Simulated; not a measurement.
**BSiH₂ (quartet): the correlation ladder at scale of all distances = 0.887, 6-31G**

How much of the correlation energy of BSiH₂ (quartet) does each wave-function method recover here?

Method: 6-31G, core rule «outside noble gas», up to 6 orbitals frozen; program: unnamed code, Gaussian basis.

Plan: UHF; CCSD(T) on ROHF; CCSD(T) on UHF; BCCD(T) on ROHF; CISD; CCSDT(Q) on ROHF; CCSDT(Q) on UHF; CASSCF and MRCISD+Q, 5 electrons in 5 orbitals; CASSCF and NEVPT2, 5 electrons in 5 orbitals; CASSCF and MRCISD+Q, 9 electrons in 10 orbitals; CASSCF and NEVPT2, 9 electrons in 10 orbitals; Full CI.

12 further runs of the same task are left out: 10 that didn't finish, 2 set aside as unsound or not needed.

## 1. What is computed

The geometry derives from a PBE0/def2-TZVP stationary point (not a proven minimum). All distances are scaled together.

4 atoms, charge 0, spin multiplicity 4.

Atoms are counted from 1 here; the program's logs count them from 0.

Bond lengths: Si1–B2 1.768 Å, B2–H3 1.057 Å, B2–H4 1.057 Å. Angles: Si1–B2–H3 115.4°, Si1–B2–H4 115.4°, H3–B2–H4 129.2°.

In the tables R marks a restricted open-shell determinant and U an unrestricted one; 'pair' is the active space of 5 electrons in 5 orbitals; 'valence' is the active space of 9 electrons in 10 orbitals; energies count from the table's Hartree-Fock row.

## 2. UHF

Contents of in.yaml:

```yaml
crystal:
  periodic: [false, false, false]
  atoms:
    - {symbol: Si, position_ang: [0.000000, 0.000000, 0.576520]}
    - {symbol: B, position_ang: [0.000000, 0.000000, -1.191096]}
    - {symbol: H, position_ang: [0.000000, -0.954371, -1.644399]}
    - {symbol: H, position_ang: [0.000000, 0.954371, -1.644399]}
basis:
  gaussian: {orbitals: 6-31G}
magnetization: {spin_polarized: true, initial_magnetization: 3}
hamiltonian: {xc: hf}
output: {orbitals: {seedname: orbitals}}
```

The run is started by

```bash
dft run in.yaml --threads 1 --pin off --events-out ev --progress --plain --max-ram 2393MiB
```

The program printed:

```text
Functional definition: HF
  name "HF"
  cite "Fock, Z. Phys. 61, 126 (1930) doi:10.1007/BF01340294"
  parent pbe
  exchange = exact_x
  correlation = 0
330 factors; integrals over basis functions are off by at most 1.8e-4 eV
mean field evaluation 1: about -8558.9893 eV, gradient 8.2e0 eV
mean field evaluation 2: about -8558.9924 eV, gradient 8.2e0 eV
mean field evaluation 4: about -8559.9103 eV, gradient 1.6e0 eV
mean field evaluation 8: about -8560.1154 eV, gradient 5.9e-2 eV
mean field -8560.11567252 eV, -314.5784487103 hartree, gradient 6.8e-5 eV, S^2 3.751313; 0 other end points of the search recorded, 0 dependent functions left out
reference -8560.11567252 eV, -314.5784487103 hartree; 12, 9 occupied and 14, 17 virtual orbitals, 330 factors
Total energy: -8560.11567252 eV, -314.5784487103 hartree
```

Wall time 0.15 s (1 thread of Arm Neoverse V2, shared host).

From the report: ⟨S²⟩ of the determinant 3.751 (pure quartet: 3.75).

## 3. CCSD(T) on ROHF

Changes to in.yaml since step 2:

```diff
@@ -9,4 +9,4 @@
   gaussian: {orbitals: 6-31G}
-magnetization: {spin_polarized: true, initial_magnetization: 3}
-hamiltonian: {xc: hf}
-output: {orbitals: {seedname: orbitals}}
+magnetization: {spin_polarized: false, initial_magnetization: 3}
+correlation: {method: ccsd_t, electrons: outside_noble_gas}
+output: {forces: true}
```

Same command.

The program printed (excerpt; [...] marks lines left out):

```text
Functional definition: HF
  name "HF"
  cite "Fock, Z. Phys. 61, 126 (1930) doi:10.1007/BF01340294"
  parent pbe
[...]
330 factors; integrals over basis functions are off by at most 1.8e-4 eV
[...]
mean field -8560.10247619 eV, -314.5779637541 hartree, gradient 2.4e-6 eV, S^2 3.750000; 1 other end points of the search recorded, 0 dependent functions left out
determinant -8560.10247619 eV, -314.5779637541 hartree, with singles and doubles -8562.60393374 eV, -314.6698906237 hartree
determinant -8557.21573422 eV, -314.4718779435 hartree, with singles and doubles -8559.87099436 eV, -314.5694569537 hartree
6 core orbitals not correlated: weight in the atoms' cores, before any rotation towards them, 1.000 or more for the frozen orbitals, at most 0.000 for the correlated occupied ones
reference -8560.10247619 eV, -314.5779637541 hartree; 6, 3 occupied and 14, 17 virtual orbitals, 330 factors
second order -1.90143809 eV of doubles, -0.00969258 eV of singles
cycle   1  -2.50143778 eV  change    2.0e-5 eV  update   3.3e-4
[...]
cycle   7  -2.50136772 eV  change   -3.2e-6 eV  update   1.1e-6
perturbative correction -0.05602121 eV, -0.0020587415 hartree
[...]
Total energy: -8562.65986511 eV, -314.6719460636 hartree
Atom 0 at     0.000000     0.000000     0.576520 Å, force    -0.000000    -0.000000     5.970469 eV/Å
Atom 1 at     0.000000     0.000000    -1.191096 Å, force    -0.000000     0.000000    -0.852260 eV/Å
Atom 2 at     0.000000    -0.954371    -1.644399 Å, force    -0.000000    -4.315616    -2.559105 eV/Å
Atom 3 at     0.000000     0.954371    -1.644399 Å, force     0.000000     4.315616    -2.559105 eV/Å
Dipole moment:     0.000000    -0.000000     0.093678 e Å
```

It took 0.66 s on 1 thread of Arm Neoverse V2, shared host.

From the report: correlation -2.5574 eV; T1 0.030; largest double amplitude 0.09.

## 4. CCSD(T) on UHF

Changes to in.yaml since step 3:

```diff
@@ -9,3 +9,3 @@
   gaussian: {orbitals: 6-31G}
-magnetization: {spin_polarized: false, initial_magnetization: 3}
+magnetization: {spin_polarized: true, initial_magnetization: 3}
 correlation: {method: ccsd_t, electrons: outside_noble_gas}
```

Launched as before.

The program printed (excerpt; [...] marks lines left out):

```text
Functional definition: HF
  name "HF"
  cite "Fock, Z. Phys. 61, 126 (1930) doi:10.1007/BF01340294"
  parent pbe
[...]
330 factors; integrals over basis functions are off by at most 1.8e-4 eV
[...]
mean field -8560.11567252 eV, -314.5784487103 hartree, gradient 2.1e-6 eV, S^2 3.751313; 1 other end points of the search recorded, 0 dependent functions left out
determinant -8560.11567252 eV, -314.5784487103 hartree, with singles and doubles -8562.60420480 eV, -314.6699005847 hartree
determinant -8557.33201368 eV, -314.4761511349 hartree, with singles and doubles -8559.87315433 eV, -314.5695363314 hartree
6 core orbitals not correlated: weight in the atoms' cores, before any rotation towards them, 1.000 or more for the frozen orbitals, at most 0.000 for the correlated occupied ones
reference -8560.11567252 eV, -314.5784487103 hartree; 6, 3 occupied and 14, 17 virtual orbitals, 330 factors
second order -1.90101125 eV of doubles, -0.00000000 eV of singles
cycle   1  -2.48851587 eV  change    1.6e-5 eV  update   3.7e-4
[...]
cycle   7  -2.48846091 eV  change   -4.1e-6 eV  update   1.4e-6
perturbative correction -0.05597506 eV, -0.0020570453 hartree
[...]
Total energy: -8562.66010849 eV, -314.6719550074 hartree
Atom 0 at     0.000000     0.000000     0.576520 Å, force    -0.000000    -0.000000     5.970742 eV/Å
Atom 1 at     0.000000     0.000000    -1.191096 Å, force     0.000000     0.000000    -0.853365 eV/Å
Atom 2 at     0.000000    -0.954371    -1.644399 Å, force    -0.000000    -4.315721    -2.558689 eV/Å
Atom 3 at     0.000000     0.954371    -1.644399 Å, force     0.000000     4.315721    -2.558689 eV/Å
Dipole moment:     0.000000    -0.000000     0.093781 e Å
```

It took 0.66 s on 1 thread of Arm Neoverse V2, shared host.

From the report: ⟨S²⟩ of the determinant 3.751 (pure quartet: 3.75); correlation -2.5444 eV; T1 0.029; largest double amplitude 0.09.

## 5. BCCD(T) on ROHF

Changes to in.yaml since step 4:

```diff
@@ -9,4 +9,3 @@
   gaussian: {orbitals: 6-31G}
-magnetization: {spin_polarized: true, initial_magnetization: 3}
-correlation: {method: ccsd_t, electrons: outside_noble_gas}
-output: {forces: true}
+magnetization: {spin_polarized: false, initial_magnetization: 3}
+correlation: {method: bccd_t, electrons: outside_noble_gas}
```

Launched as before.

The program printed (excerpt; [...] marks lines left out):

```text
Functional definition: HF
  name "HF"
  cite "Fock, Z. Phys. 61, 126 (1930) doi:10.1007/BF01340294"
  parent pbe
[...]
330 factors; integrals over basis functions are off by at most 1.8e-4 eV
[...]
mean field -8560.10247619 eV, -314.5779637541 hartree, gradient 2.4e-6 eV, S^2 3.750000; 1 other end points of the search recorded, 0 dependent functions left out
determinant -8560.10247619 eV, -314.5779637541 hartree, with singles and doubles -8562.60393374 eV, -314.6698906237 hartree
determinant -8557.21573422 eV, -314.4718779435 hartree, with singles and doubles -8559.87099436 eV, -314.5694569537 hartree
6 core orbitals not correlated: weight in the atoms' cores, before any rotation towards them, 1.000 or more for the frozen orbitals, at most 0.000 for the correlated occupied ones
reference -8560.10247619 eV, -314.5779637541 hartree; 6, 3 occupied and 14, 17 virtual orbitals, 330 factors
second order -1.90143809 eV of doubles, -0.00969258 eV of singles
cycle   1  -2.50176703 eV  change   -3.1e-4 eV  update   7.9e-3
[...]
cycle   8  -2.49793422 eV  change    3.6e-7 eV  update   6.7e-6
perturbative correction -0.06013022 eV, -0.0022097448 hartree
Total energy: -8562.66054063 eV, -314.6719708884 hartree
```

Run time: 0.57 s. Hardware: 1 thread of Arm Neoverse V2, shared host.

From the report: correlation -2.5581 eV; largest double amplitude 0.09.

## 6. CISD

Changes to in.yaml since step 5:

```diff
@@ -10,2 +10,2 @@
 magnetization: {spin_polarized: false, initial_magnetization: 3}
-correlation: {method: bccd_t, electrons: outside_noble_gas}
+correlation: {active_space: {ras: {orbitals: [3, 3, 14], electrons: 9, max_holes: 2, max_particles: 2}, fixed_orbitals: true}}
```

Same command.

The program printed:

```text
Functional definition: HF
  name "HF"
  cite "Fock, Z. Phys. 61, 126 (1930) doi:10.1007/BF01340294"
  parent pbe
  exchange = exact_x
  correlation = 0
330 factors; integrals over basis functions are off by at most 1.8e-4 eV
mean field evaluation 1: about -8558.9798 eV, gradient 9.7e0 eV
mean field evaluation 2: about -8558.9813 eV, gradient 9.7e0 eV
mean field evaluation 4: about -8559.9425 eV, gradient 1.8e0 eV
mean field evaluation 8: about -8560.1022 eV, gradient 1.4e-1 eV
mean field -8560.10247619 eV, -314.5779637541 hartree, gradient 2.4e-6 eV, S^2 3.750000; 0 other end points of the search recorded, 0 dependent functions left out
reference -8560.10247619 eV, -314.5779637541 hartree; 12, 9 occupied and 14, 17 virtual orbitals, 330 factors
state -8562.52155144 eV, -314.6668631300 hartree
Total energy: -8562.52155144 eV, -314.6668631300 hartree
```

It took 0.78 s on 1 thread of Arm Neoverse V2, shared host.

From the report: 6,436 determinants.

## 7. CCSDT(Q) on ROHF

Changes to in.yaml since step 6:

```diff
@@ -10,2 +10,2 @@
 magnetization: {spin_polarized: false, initial_magnetization: 3}
-correlation: {active_space: {ras: {orbitals: [3, 3, 14], electrons: 9, max_holes: 2, max_particles: 2}, fixed_orbitals: true}}
+correlation: {method: ccsdt_q, electrons: outside_noble_gas}
```

The command is unchanged.

The program printed (excerpt; [...] marks lines left out):

```text
Functional definition: HF
  name "HF"
  cite "Fock, Z. Phys. 61, 126 (1930) doi:10.1007/BF01340294"
  parent pbe
[...]
561 factors; integrals over basis functions are off by at most 1.4e-7 eV
[...]
mean field -8560.10252447 eV, -314.5779655284 hartree, gradient 2.9e-6 eV, S^2 3.750000; 1 other end points of the search recorded, 0 dependent functions left out
determinant -8560.10252447 eV, -314.5779655284 hartree, with singles and doubles -8562.60398708 eV, -314.6698925836 hartree
determinant -8557.21579993 eV, -314.4718803582 hartree, with singles and doubles -8559.87106474 eV, -314.5694595402 hartree
6 core orbitals not correlated: weight in the atoms' cores, before any rotation towards them, 1.000 or more for the frozen orbitals, at most 0.000 for the correlated occupied ones
reference -8560.10252447 eV, -314.5779655284 hartree; 6, 3 occupied and 14, 17 virtual orbitals, 561 factors
second order -1.90145828 eV of doubles, -0.00969289 eV of singles
cycle   1  -2.28164860 eV  change   -3.7e-1 eV  update   6.1e-2
[...]
cycle  14  -2.57432944 eV  change    3.8e-7 eV  update   3.5e-7
perturbative correction -0.00231456 eV, -0.0000850584 hartree
Total energy: -8562.67916847 eV, -314.6726554490 hartree
```

It took 2.8 s on 1 thread of Arm Neoverse V2, shared host.

From the report: correlation -2.5766 eV; T1 0.032; largest double amplitude 0.10.

## 8. CCSDT(Q) on UHF

Changes to in.yaml since step 7:

```diff
@@ -9,3 +9,3 @@
   gaussian: {orbitals: 6-31G}
-magnetization: {spin_polarized: false, initial_magnetization: 3}
+magnetization: {spin_polarized: true, initial_magnetization: 3}
 correlation: {method: ccsdt_q, electrons: outside_noble_gas}
```

Launched as before.

The program printed (excerpt; [...] marks lines left out):

```text
Functional definition: HF
  name "HF"
  cite "Fock, Z. Phys. 61, 126 (1930) doi:10.1007/BF01340294"
  parent pbe
[...]
561 factors; integrals over basis functions are off by at most 1.4e-7 eV
[...]
mean field -8560.11572125 eV, -314.5784505012 hartree, gradient 2.5e-6 eV, S^2 3.751313; 1 other end points of the search recorded, 0 dependent functions left out
determinant -8560.11572125 eV, -314.5784505012 hartree, with singles and doubles -8562.60425819 eV, -314.6699025469 hartree
determinant -8557.33207921 eV, -314.4761535429 hartree, with singles and doubles -8559.87322463 eV, -314.5695389146 hartree
6 core orbitals not correlated: weight in the atoms' cores, before any rotation towards them, 1.000 or more for the frozen orbitals, at most 0.000 for the correlated occupied ones
reference -8560.11572125 eV, -314.5784505012 hartree; 6, 3 occupied and 14, 17 virtual orbitals, 561 factors
second order -1.90103145 eV of doubles, -0.00000000 eV of singles
cycle   1  -2.27020795 eV  change   -3.7e-1 eV  update   6.1e-2
[...]
cycle  14  -2.56126959 eV  change    3.2e-7 eV  update   3.4e-7
perturbative correction -0.00238784 eV, -0.0000877515 hartree
Total energy: -8562.67937869 eV, -314.6726631742 hartree
```

It took 2.5 s on 1 thread of Arm Neoverse V2, shared host.

From the report: ⟨S²⟩ of the determinant 3.751 (pure quartet: 3.75); correlation -2.5637 eV; T1 0.030; largest double amplitude 0.10.

(Continued in part 2 of 2.)
